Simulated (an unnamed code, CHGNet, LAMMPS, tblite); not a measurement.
**C axis length of wurtzite GaN: levels of theory against measurement**

Reference value: 5.185 Å (measured, room temperature, no zero-point or thermal correction; as tabulated in Lucero et al. (2012), arXiv:1111.4515).

```
level (code)                      value (Å)
--------------------------------  ---------
Stillinger–Weber GaN.sw (LAMMPS)      5.210
GFN1-xTB (tblite)                         ?
CHGNet 0.3.0 (CHGNet)                 5.207
LDA (unnamed code)                              ?
PBE (unnamed code)                              ?
PBEsol (unnamed code)                       5.185
PBE-D3(BJ) (unnamed code)                   5.208
PBE-D4 (unnamed code)                       5.190
rVV10 (unnamed code)                            ?
r²SCAN (unnamed code)                       5.184
HSE06 (unnamed code)                        5.178
PBE0 (unnamed code)                         5.177
```

Q: Some entries are withheld; supply them.

A: 
- GFN1-xTB (tblite), value (Å): 5.474
- LDA (unnamed code), value (Å): 5.138
- PBE (unnamed code), value (Å): 5.243
- rVV10 (unnamed code), value (Å): 5.276

Differences against the reference: Stillinger–Weber GaN.sw +0.48 %, GFN1-xTB +5.57 %, CHGNet 0.3.0 +0.42 %, LDA -0.91 %, PBE +1.12 %, PBEsol 0.00 %, PBE-D3(BJ) +0.44 %, PBE-D4 +0.10 %, rVV10 +1.76 %, r²SCAN -0.02 %, HSE06 -0.14 %, PBE0 -0.15 %.

Leaving aside Stillinger–Weber GaN.sw, which can be fitted to such values or carry a doubt: The reference is not for a static lattice or low temperature, so close values are not ranked against it. Off by more than 1.75 % (a bound picked here): GFN1-xTB (+5.57 %), rVV10 (+1.76 %).

The reference has no zero-point or thermal correction, while the calculations are for a static lattice, so the differences are not the levels' errors alone. A static lattice is as a rule a little smaller than the measured one.  GFN1-xTB: the method was fitted mainly to molecules. GFN1-xTB: the run uses a supercell at the zone centre in place of a k mesh. Cutoffs and k meshes differ between the levels. The unnamed code's density-functional and Hartree–Fock values are scalar-relativistic unless marked +SOC, with PAW data made under PBE.

Empirical potentials (Stillinger–Weber GaN.sw) are fitted to chosen data, which need not cover the solid at hand: agreement can be built in, and what lay outside the fit can be far off. Machine-learned potentials (CHGNet 0.3.0) are trained on DFT data, which may include these solids.

Differences are worked out from the printed values.
